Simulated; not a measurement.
fcc Au, treated with PBE (plane waves, PAW).

Run with plane-wave cutoff 500 eV, 3×3×3 k mesh, Fermi–Dirac smearing 0.1 eV, cell of 256 sites, scalar-relativistic PAW data made under PBE.

What does this level give for the vacancy formation energy and vacancy formation energy before relaxation?


vacancy formation energy: 0.45 eV
vacancy formation energy before relaxation: 0.56 eV

Measured, for comparison: vacancy formation energy 0.89 ± 0.04 eV (not corrected to a static lattice, monovacancy; as tabulated in Mehl and Papaconstantopoulos (1996), arXiv:mtrl-th/9602003). Computed (rounded) less measured: vacancy formation energy -0.44 eV.

Note: energies are extrapolated to zero smearing, and mesh and cell size move such values by some hundredths of an eV or more.

Spin–orbit coupling is not included; it can shift volumes and moduli of such heavy elements.

Computed values are for the static lattice.
